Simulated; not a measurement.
**C₄H₅NO: single points with varied inputs**

How do the results and run time of C₄H₅NO respond when the settings are drawn wide?

Method: the settings change from run to run; program: unnamed code, Gaussian basis.

### 1 The molecule

The structure was relaxed beforehand with PBE0-D4 in a triple-zeta def2 set.

11 atoms, charge 0, spin multiplicity 1.

Atoms are counted from 1 here; the program's logs count them from 0.

Bond lengths: N1–C2 1.149 Å, C2–C3 1.454 Å, C3–C4 1.510 Å, C3–H7 1.094 Å, C3–H8 1.093 Å, C4–C5 1.456 Å, C4–O6 1.410 Å, C4–H9 1.088 Å, C5–O6 1.422 Å, C5–H10 1.087 Å, C5–H11 1.086 Å. Angles: N1–C2–C3 178.7°, C2–C3–C4 111.6°, C2–C3–H7 108.8°, C2–C3–H8 109.3°, C4–C3–H7 110.0°, C4–C3–H8 109.6°, H7–C3–H8 107.4°, C3–C4–C5 121.1°, C3–C4–O6 115.1°, C3–C4–H9 115.2°, C5–C4–O6 59.5°, C5–C4–H9 118.6°, O6–C4–H9 115.0°, C4–C5–O6 58.7°, C4–C5–H10 119.2°, C4–C5–H11 119.6°, O6–C5–H10 115.3°, O6–C5–H11 115.3° and more.

### 2 PBE/def2-TZVP

Set apart from the defaults: D4 dispersion, high accuracy.

in.yaml

```yaml
crystal:
  periodic: [false, false, false]
  atoms:
    - {symbol: N, position_ang: [-1.220891, -1.794714, -2.017153]}
    - {symbol: C, position_ang: [-0.420053, -1.361451, -1.316126]}
    - {symbol: C, position_ang: [0.569584, -0.799854, -0.411382]}
    - {symbol: C, position_ang: [-0.076728, 0.005711, 0.689989]}
    - {symbol: C, position_ang: [-0.252361, 1.445649, 0.565833]}
    - {symbol: O, position_ang: [0.784816, 0.893382, 1.366695]}
    - {symbol: H, position_ang: [1.158595, -1.615988, 0.018104]}
    - {symbol: H, position_ang: [1.255952, -0.163322, -0.975921]}
    - {symbol: H, position_ang: [-0.760666, -0.549215, 1.329206]}
    - {symbol: H, position_ang: [0.077407, 1.944564, -0.342205]}
    - {symbol: H, position_ang: [-1.050357, 1.938336, 1.113559]}
basis:
  gaussian: {orbitals: def2-TZVP}
hamiltonian: {xc: {name: PBE}, dispersion: d4}
accuracy: high
output: {forces: true}
```

The run is started by

```
$ dft run in.yaml --threads 2 --pin off --events-out ev --progress --plain --max-ram 32768MiB --backend cpu
```

What it wrote:

```text
Functional definition: PBE
  name "PBE"
  cite "Perdew, Burke & Ernzerhof, Phys. Rev. Lett. 77, 3865 (1996) doi:10.1103/PhysRevLett.77.3865"
  parent pbe
  parameter kappa = 0.804
  parameter beta = 0.06672455060314922
  exchange = pbe_x(kappa = kappa, mu = beta*pi^2/3)
  correlation = pbe_c(beta = beta)
3895 factors; integrals over basis functions are off by at most 3.1e-8 eV
mean field evaluation 1: about -7746.8054 eV, gradient 7.3e1 eV
mean field evaluation 2: about -7733.0456 eV, gradient 1.0e2 eV
mean field evaluation 4: about -7758.1831 eV, gradient 9.0e0 eV
mean field evaluation 8: about -7758.3527 eV, gradient 5.0e-1 eV
mean field evaluation 16: about -7758.3486 eV, gradient 2.0e-4 eV
mean field -7758.34864139 eV, -285.1140537736 hartree, gradient 3.4e-8 eV, S^2 0.000000; 0 other end points of the search recorded, 0 dependent functions left out
the calculation of the forces begins
reference -7758.34864510 eV, -285.1140539100 hartree; 22, 22 occupied and 194, 194 virtual orbitals, 3895 factors
Total energy: -7758.55037974 eV, -285.1214675210 hartree
Atom 0 at    -1.220891    -1.794714    -2.017153 Å, force    -1.124503    -0.598529    -0.972470 eV/Å
Atom 1 at    -0.420053    -1.361451    -1.316126 Å, force     1.004750     0.506808     0.833408 eV/Å
Atom 2 at     0.569584    -0.799854    -0.411382 Å, force    -0.119294    -0.086274    -0.110993 eV/Å
Atom 3 at    -0.076728     0.005711     0.689989 Å, force    -0.193210    -0.379796    -0.147899 eV/Å
Atom 4 at    -0.252361     1.445649     0.565833 Å, force    -0.297653     0.325532    -0.216588 eV/Å
Atom 5 at     0.784816     0.893382     1.366695 Å, force     0.745844     0.151006     0.600489 eV/Å
Atom 6 at     1.158595    -1.615988     0.018104 Å, force     0.155277    -0.184679     0.106690 eV/Å
Atom 7 at     1.255952    -0.163322    -0.975921 Å, force     0.176516     0.151482    -0.120491 eV/Å
Atom 8 at    -0.760666    -0.549215     1.329206 Å, force    -0.188710    -0.157698     0.149289 eV/Å
Atom 9 at     0.077407     1.944564    -0.342205 Å, force     0.061736     0.134799    -0.241339 eV/Å
Atom 10 at    -1.050357     1.938336     1.113559 Å, force    -0.220754     0.137350     0.119904 eV/Å
Dipole moment:     0.262023     0.292190     0.299976 e Å
```

It took 32 s on 2 threads, shared host; peak memory 1.2 GiB.

Largest force 1.603 eV/Å, dipole 2.37 D.

### 3 rPW86-PBE/def2-TZVP

Set apart from the defaults: relativity set to scalar.

in.yaml, as its differences from that of step 2:

```diff
@@ -16,4 +16,2 @@
   gaussian: {orbitals: def2-TZVP}
-hamiltonian: {xc: {name: PBE}, dispersion: d4}
-accuracy: high
-output: {forces: true}
+hamiltonian: {xc: {name: rPW86-PBE}, pseudopotentials: {relativity: scalar}}
```

The command is unchanged.

What it wrote:

```text
Functional definition: rPW86-PBE
  name "rPW86-PBE"
  cite "Murray, Lee & Langreth, J. Chem. Theory Comput. 5, 2754 (2009) doi:10.1021/ct900365q"
  cite "Perdew, Burke & Ernzerhof, Phys. Rev. Lett. 77, 3865 (1996) doi:10.1103/PhysRevLett.77.3865"
  parent pbe
  exchange = rpw86_x
  correlation = pbe_c
1246 factors; their error is unknown
mean field evaluation 1: about -7775.3313 eV, gradient 7.6e1 eV
mean field evaluation 2: about -7759.3149 eV, gradient 1.1e2 eV
mean field evaluation 4: about -7787.7460 eV, gradient 9.4e0 eV
mean field evaluation 8: about -7787.9346 eV, gradient 1.1e-1 eV
mean field evaluation 16: about -7787.8923 eV, gradient 2.3e-3 eV
mean field -7787.89228208 eV, -286.1997625435 hartree, gradient 3.3e-5 eV, S^2 0.000000; 0 other end points of the search recorded, 0 dependent functions left out
reference -7787.89238817 eV, -286.1997664422 hartree; 22, 22 occupied and 194, 194 virtual orbitals, 1246 factors
Total energy: -7787.89238817 eV, -286.1997664422 hartree
Relativity: scalar
```

Run time: 10 s. Hardware: 2 threads, shared host.

### 4 BCCD(T)/def2-SVP

Options: unrestricted orbitals, relativity set to scalar, correlated electrons set to outside_noble_gas, 1 DIIS vectors, the search for lower states set to light.

in.yaml, as its differences from that of step 3:

```diff
@@ -15,3 +15,6 @@
 basis:
-  gaussian: {orbitals: def2-TZVP}
-hamiltonian: {xc: {name: rPW86-PBE}, pseudopotentials: {relativity: scalar}}
+  gaussian: {orbitals: def2-SVP}
+magnetization: {spin_polarized: true, initial_magnetization: 0}
+hamiltonian: {xc: {name: HF}, pseudopotentials: {relativity: scalar}}
+correlation: {method: bccd_t, electrons: outside_noble_gas, diis_vectors: 1}
+scf: {lower_state_search: light}
```

The run is started by

```
$ dft run in.yaml --threads 2 --pin off --events-out ev --progress --plain --max-ram 32768MiB --backend cuda --devices 0, --max-vram 18GiB
```

What it wrote:

```text
Functional definition: HF
  name "HF"
  cite "Fock, Z. Phys. 61, 126 (1930) doi:10.1007/BF01340294"
  parent pbe
  exchange = exact_x
  correlation = 0
1111 factors; integrals over basis functions are off by at most 1.1e-3 eV
mean field evaluation 1: about -7711.9389 eV, gradient 2.7e1 eV
mean field evaluation 2: about -7711.9494 eV, gradient 2.7e1 eV
mean field evaluation 4: about -7715.7294 eV, gradient 3.7e0 eV
mean field evaluation 8: about -7715.8236 eV, gradient 1.2e-1 eV
mean field evaluation 16: about -7715.8064 eV, gradient 1.0e0 eV
mean field -7715.82370055 eV, -283.5512910222 hartree, gradient 1.9e-6 eV, S^2 0.000000; 2 other end points of the search recorded, 0 dependent functions left out
6 core orbitals not correlated: weight in the atoms' cores, before any rotation towards them, 1.000 or more for the frozen orbitals, at most 0.000 for the correlated occupied ones
reference -7715.82370055 eV, -283.5512910222 hartree; 16, 16 occupied and 87, 87 virtual orbitals, 1111 factors
second order -23.58319694 eV of doubles, -0.00000000 eV of singles
cycle   1  -23.74139114 eV  change   -1.6e-1 eV  update   1.2e-1
cycle   2  -24.37495433 eV  change   -6.3e-1 eV  update   3.8e-2
cycle   3  -24.44719642 eV  change   -7.2e-2 eV  update   1.9e-2
cycle   4  -24.50580148 eV  change   -5.9e-2 eV  update   8.3e-3
cycle   5  -24.52231807 eV  change   -1.7e-2 eV  update   4.7e-3
cycle   6  -24.53156044 eV  change   -9.2e-3 eV  update   2.5e-3
cycle   7  -24.53446376 eV  change   -2.9e-3 eV  update   1.4e-3
cycle   8  -24.53735429 eV  change   -2.9e-3 eV  update   7.5e-4
cycle   9  -24.53815642 eV  change   -8.0e-4 eV  update   4.4e-4
cycle  10  -24.53873166 eV  change   -5.8e-4 eV  update   2.5e-4
cycle  11  -24.53893563 eV  change   -2.0e-4 eV  update   1.4e-4
cycle  12  -24.53915654 eV  change   -2.2e-4 eV  update   7.8e-5
cycle  13  -24.53921835 eV  change   -6.2e-5 eV  update   4.6e-5
cycle  14  -24.53926482 eV  change   -4.6e-5 eV  update   2.7e-5
cycle  15  -24.53928331 eV  change   -1.8e-5 eV  update   1.5e-5
cycle  16  -24.53930333 eV  change   -2.0e-5 eV  update   8.3e-6
cycle  17  -24.53930869 eV  change   -5.4e-6 eV  update   4.9e-6
perturbative correction -0.92765920 eV, -0.0340908468 hartree
Total energy: -7741.29066845 eV, -284.4871848301 hartree
Relativity: scalar
```

It took 11 s on 1 × H100 (card shared with other runs) with 2 threads, shared host; peak host memory 0.79 GiB.

⟨S²⟩ 0.000.

### 5 r2SCANh/6-31++G**

in.yaml, as its differences from that of step 4:

```diff
@@ -15,6 +15,4 @@
 basis:
-  gaussian: {orbitals: def2-SVP}
-magnetization: {spin_polarized: true, initial_magnetization: 0}
-hamiltonian: {xc: {name: HF}, pseudopotentials: {relativity: scalar}}
-correlation: {method: bccd_t, electrons: outside_noble_gas, diis_vectors: 1}
-scf: {lower_state_search: light}
+  gaussian: {orbitals: "6-31++G**"}
+hamiltonian: {xc: {name: r2SCANh}}
+output: {forces: true}
```

The run is started by

```
$ dft run in.yaml --threads 2 --pin off --events-out ev --progress --plain --max-ram 32768MiB --backend cpu
```

What it wrote:

```text
Functional definition: r2SCANh
  name "r2SCANh"
  cite "Bursch, Neugebauer, Ehlert & Grimme, J. Chem. Phys. 156, 134105 (2022) doi:10.1063/5.0086040"
  cite "Furness, Kaplan, Ning, Perdew & Sun, J. Phys. Chem. Lett. 11, 8208 (2020) doi:10.1021/acs.jpclett.0c02405"
  cite "Furness, Kaplan, Ning, Perdew & Sun, J. Phys. Chem. Lett. 11, 9248 (2020) doi:10.1021/acs.jpclett.0c03077"
  parent r2scan
  parameter a = 0.1
  parameter k0 = 0.174
  parameter k1 = 0.065
  parameter a1 = 4.9479
  exchange = (1 - a)*r2scan_x(k0 = k0, k1 = k1, a1 = a1) + a*exact_x
  correlation = r2scan_c
1300 factors; integrals over basis functions are off by at most 1.1e-3 eV
mean field evaluation 1: about -7751.5354 eV, gradient 6.0e1 eV
mean field evaluation 2: about -7748.8379 eV, gradient 7.1e1 eV
mean field evaluation 4: about -7759.9840 eV, gradient 4.5e0 eV
mean field evaluation 8: about -7760.1608 eV, gradient 8.7e-1 eV
mean field evaluation 16: about -7760.1621 eV, gradient 6.4e-5 eV
mean field -7760.16214779 eV, -285.1806989044 hartree, gradient 6.5e-5 eV, S^2 0.000000; 0 other end points of the search recorded, 0 dependent functions left out
the calculation of the forces begins
reference -7760.16218174 eV, -285.1807001522 hartree; 22, 22 occupied and 122, 122 virtual orbitals, 1300 factors
Total energy: -7760.16218174 eV, -285.1807001522 hartree
Atom 0 at    -1.220891    -1.794714    -2.017153 Å, force    -1.038044    -0.560989    -0.905313 eV/Å
Atom 1 at    -0.420053    -1.361451    -1.316126 Å, force     0.914623     0.492618     0.793762 eV/Å
Atom 2 at     0.569584    -0.799854    -0.411382 Å, force     0.168547    -0.032443    -0.032454 eV/Å
Atom 3 at    -0.076728     0.005711     0.689989 Å, force    -0.258928    -0.274114    -0.000084 eV/Å
Atom 4 at    -0.252361     1.445649     0.565833 Å, force    -0.265533     0.302321    -0.211526 eV/Å
Atom 5 at     0.784816     0.893382     1.366695 Å, force     0.420354     0.055604     0.308791 eV/Å
Atom 6 at     1.158595    -1.615988     0.018104 Å, force     0.028856    -0.022217     0.017072 eV/Å
Atom 7 at     1.255952    -0.163322    -0.975921 Å, force     0.031646     0.028286    -0.014831 eV/Å
Atom 8 at    -0.760666    -0.549215     1.329206 Å, force    -0.017683    -0.029126     0.040560 eV/Å
Atom 9 at     0.077407     1.944564    -0.342205 Å, force     0.032161     0.022039    -0.027917 eV/Å
Atom 10 at    -1.050357     1.938336     1.113559 Å, force    -0.016000     0.018022     0.031941 eV/Å
Dipole moment:     0.238239     0.297234     0.277569 e Å
```

Wall time 11 s (2 threads, shared host).

Largest force 1.487 eV/Å, dipole 2.26 D.

### 6 CAM-B3LYP/aug-cc-pVTZ

Options: charge +1, multiplicity 2, a point charge of 0.50 e beside it, D4 dispersion, high accuracy, the search for lower states set to full.

in.yaml, as its differences from that of step 5:

```diff
@@ -15,4 +15,8 @@
 basis:
-  gaussian: {orbitals: "6-31++G**"}
-hamiltonian: {xc: {name: r2SCANh}}
+  gaussian: {orbitals: aug-cc-pVTZ, point_charges: [{charge: 0.50, position_ang: [4.569, 0.565, 0.145]}]}
+total_charge: 1
+magnetization: {spin_polarized: true, initial_magnetization: 1}
+hamiltonian: {xc: {name: CAM-B3LYP}, dispersion: d4}
+accuracy: high
+scf: {lower_state_search: full}
 output: {forces: true}
```

The run is started by

```
$ dft run in.yaml --threads 2 --pin off --events-out ev --progress --plain --max-ram 32768MiB --backend cuda --devices 0, --max-vram 18GiB
```

What it wrote:

```text
Functional definition: CAM-B3LYP
  name "CAM-B3LYP"
  cite "Yanai, Tew & Handy, Chem. Phys. Lett. 393, 51 (2004) doi:10.1016/j.cplett.2004.06.011"
  cite "Iikura, Tsuneda, Yanai & Hirao, J. Chem. Phys. 115, 3540 (2001) doi:10.1063/1.1383587"
  cite "Becke, Phys. Rev. A 38, 3098 (1988) doi:10.1103/PhysRevA.38.3098"
  cite "Lee, Yang & Parr, Phys. Rev. B 37, 785 (1988) doi:10.1103/PhysRevB.37.785"
  cite "Vosko, Wilk & Nusair, Can. J. Phys. 58, 1200 (1980) doi:10.1139/p80-159"
  parameter alpha = 0.19
  parameter beta = 0.46
  parameter omega = 0.33/bohr
  parameter ac = 0.81
  # Exact exchange under (alpha + beta erf(omega r))/r, Becke's under what is left of 1/r.
  exchange = (1 - alpha - beta)*b88_x + beta*b88_x_sr(omega) + alpha*exact_x + beta*exact_x_lr(omega)
  correlation = (1 - ac)*vwn5_c + ac*lyp_c
5818 factors; integrals over basis functions are off by at most 3.1e-9 eV
872 factors; integrals over basis functions are off by at most 2.1e-9 eV
mean field evaluation 1: about -7742.7783 eV, gradient 4.5e1 eV
mean field evaluation 2: about -7742.8323 eV, gradient 4.5e1 eV
mean field evaluation 4: about -7749.6894 eV, gradient 1.9e1 eV
mean field evaluation 8: about -7751.2017 eV, gradient 1.5e0 eV
mean field evaluation 16: about -7751.3173 eV, gradient 2.1e-1 eV
mean field evaluation 32: about -7751.3210 eV, gradient 3.4e-4 eV
mean field evaluation 64: about -7751.1041 eV, gradient 9.6e-1 eV
mean field evaluation 96: about -7528.1160 eV, gradient 1.8e2 eV
mean field evaluation 128: about -7751.3210 eV, gradient 3.8e-5 eV
mean field evaluation 160: about -7751.3153 eV, gradient 1.6e-1 eV
mean field evaluation 192: about -7751.3210 eV, gradient 3.5e-6 eV
mean field -7751.32097971 eV, -284.8557919702 hartree, gradient 4.7e-8 eV, S^2 0.756457; 9 other end points of the search recorded, 0 dependent functions left out
the calculation of the forces begins
reference -7751.32100314 eV, -284.8557928312 hartree; 22, 21 occupied and 369, 370 virtual orbitals, 5818 factors
Total energy: -7751.46787615 eV, -284.8611903149 hartree
Atom 0 at    -1.220891    -1.794714    -2.017153 Å, force     0.294704     0.165970     0.225298 eV/Å
Atom 1 at    -0.420053    -1.361451    -1.316126 Å, force    -0.342561     0.148500     0.093263 eV/Å
Atom 2 at     0.569584    -0.799854    -0.411382 Å, force     0.906179    -0.845450    -0.432540 eV/Å
Atom 3 at    -0.076728     0.005711     0.689989 Å, force    -1.145624     0.054110    -0.369072 eV/Å
Atom 4 at    -0.252361     1.445649     0.565833 Å, force    -1.068230    -0.052530    -0.694606 eV/Å
Atom 5 at     0.784816     0.893382     1.366695 Å, force     0.707503     0.031871     0.393350 eV/Å
Atom 6 at     1.158595    -1.615988     0.018104 Å, force    -0.100866     0.039329     0.021681 eV/Å
Atom 7 at     1.255952    -0.163322    -0.975921 Å, force    -0.131410     0.015041    -0.021790 eV/Å
Atom 8 at    -0.760666    -0.549215     1.329206 Å, force     0.158417    -0.077574     0.320393 eV/Å
Atom 9 at     0.077407     1.944564    -0.342205 Å, force     0.297922     0.314205     0.200264 eV/Å
Atom 10 at    -1.050357     1.938336     1.113559 Å, force     0.111465     0.180745     0.260930 eV/Å
Dipole moment:     0.217943     0.799585     0.813561 e Å
```

It took 56 s on 1 × H100 (card shared with other runs) with 2 threads, shared host; peak host memory 1.6 GiB.

Largest force 1.313 eV/Å, ⟨S²⟩ 0.756.

### 7 PBE0-DH/def2-mTZVPP

in.yaml, as its differences from that of step 6:

```diff
@@ -15,8 +15,3 @@
 basis:
-  gaussian: {orbitals: aug-cc-pVTZ, point_charges: [{charge: 0.50, position_ang: [4.569, 0.565, 0.145]}]}
-total_charge: 1
-magnetization: {spin_polarized: true, initial_magnetization: 1}
-hamiltonian: {xc: {name: CAM-B3LYP}, dispersion: d4}
-accuracy: high
-scf: {lower_state_search: full}
-output: {forces: true}
+  gaussian: {orbitals: def2-mTZVPP}
+hamiltonian: {xc: {name: PBE0-DH}}
```

The run is started by

```
$ dft run in.yaml --threads 2 --pin off --events-out ev --progress --plain --max-ram 32768MiB --backend cpu
```

What it wrote:

```text
Functional definition: PBE0-DH
  name "PBE0-DH"
  cite "Brémond & Adamo, J. Chem. Phys. 135, 024106 (2011) doi:10.1063/1.3604569"
  cite "Perdew, Burke & Ernzerhof, Phys. Rev. Lett. 77, 3865 (1996) doi:10.1103/PhysRevLett.77.3865"
  parameter a = 1/2
  parameter c = 1/8
  exchange = (1 - a)*pbe_x + a*exact_x
  correlation = (1 - c)*pbe_c + c*(mp2_os + mp2_ss)
1371 factors; integrals over basis functions are off by at most 1.0e-3 eV
mean field evaluation 1: about -7749.1455 eV, gradient 4.8e1 eV
mean field evaluation 2: about -7749.2111 eV, gradient 4.8e1 eV
mean field evaluation 4: about -7753.5300 eV, gradient 1.3e1 eV
mean field evaluation 8: about -7753.8828 eV, gradient 2.5e-1 eV
mean field evaluation 16: about -7753.8829 eV, gradient 7.5e-5 eV
mean field -7753.88288641 eV, -284.9499403049 hartree, gradient 9.9e-6 eV, S^2 0.000000; 0 other end points of the search recorded, 0 dependent functions left out
6 core orbitals not correlated: weight in the atoms' cores, before any rotation towards them, 1.000 or more for the frozen orbitals, at most 0.000 for the correlated occupied ones
reference -7753.88290279 eV, -284.9499409070 hartree; 16, 16 occupied and 127, 127 virtual orbitals, 1371 factors
second order -31.66018514 eV of doubles, -0.00000000 eV of singles
Total energy: -7757.84042594 eV, -285.0953772000 hartree
```

Wall time 8.5 s (2 threads, shared host).

### 8 r2SCANh/def2-mTZVPP

This run has charge +1, multiplicity 2, restricted open-shell orbitals, D3(BJ) dispersion.

in.yaml, as its differences from that of step 7:

```diff
@@ -16,2 +16,4 @@
   gaussian: {orbitals: def2-mTZVPP}
-hamiltonian: {xc: {name: PBE0-DH}}
+total_charge: 1
+magnetization: {spin_polarized: false, initial_magnetization: 1}
+hamiltonian: {xc: {name: r2SCANh}, dispersion: d3bj}
```

Same command.

What it wrote:

```text
Warning: the engine holds no damping parameters fitted to this dispersion correction and functional, so the run takes those fitted to r2scanh beside the three-body term, which d3bj leaves out (hamiltonian.dispersion, under Limitations)
Functional definition: r2SCANh
  name "r2SCANh"
  cite "Bursch, Neugebauer, Ehlert & Grimme, J. Chem. Phys. 156, 134105 (2022) doi:10.1063/5.0086040"
  cite "Furness, Kaplan, Ning, Perdew & Sun, J. Phys. Chem. Lett. 11, 8208 (2020) doi:10.1021/acs.jpclett.0c02405"
  cite "Furness, Kaplan, Ning, Perdew & Sun, J. Phys. Chem. Lett. 11, 9248 (2020) doi:10.1021/acs.jpclett.0c03077"
  parent r2scan
  parameter a = 0.1
  parameter k0 = 0.174
  parameter k1 = 0.065
  parameter a1 = 4.9479
  exchange = (1 - a)*r2scan_x(k0 = k0, k1 = k1, a1 = a1) + a*exact_x
  correlation = r2scan_c
1331 factors; their error is unknown
mean field evaluation 1: about -7741.4867 eV, gradient 6.7e1 eV
mean field evaluation 2: about -7726.5315 eV, gradient 8.8e1 eV
mean field evaluation 4: about -7749.8502 eV, gradient 2.6e1 eV
mean field evaluation 8: about -7748.6646 eV, gradient 2.9e1 eV
mean field evaluation 16: about -7751.7837 eV, gradient 5.7e-1 eV
mean field evaluation 32: about -7751.7669 eV, gradient 2.3e-6 eV
mean field evaluation 64: about -7702.6093 eV, gradient 1.1e2 eV
mean field -7751.76689174 eV, -284.8721789351 hartree, gradient 2.3e-6 eV, S^2 0.750000; 9 other end points of the search recorded, 0 dependent functions left out
reference -7751.76690106 eV, -284.8721792776 hartree; 22, 21 occupied and 127, 128 virtual orbitals, 1331 factors
Total energy: -7751.82943017 eV, -284.8744771800 hartree
```

Wall time 60 s (2 threads, shared host); peak memory 0.6 GiB.

(Continued in part 2 of 2.)

Hardware used for the timed runs behind this: 2 threads (processor not recorded), plus one NVIDIA H100 GPU for 2 of the runs. Some GPUs were shared, and the program was a development build.
